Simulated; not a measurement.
Task: AlN (zinc blende, F-43m) is relaxed with plane-wave PAW LDA. What lattice parameters of the conventional cell result?

Result: a = 4.342 Å.

Task: Is it a metal or does it have a gap at this level?

Result: A gap of 3.25 eV, indirect.

Measured, for comparison: gap (eV) 5.34 [temperature not stated; as given in Daiki Deguchi, Kazunori Sato, Hiori Kino et al., Japanese Journal of Applied Physics (2016), arXiv:1512.06930] against 3.25. The calculation is for a static lattice.

The cell was relaxed with LDA under the symmetry of its start.

Potentials: the earlier of the program's two PAW sets. The files were generated under PBE; for other functionals the program regenerates the frozen cores, and for LDA and PBEsol the local potential too.
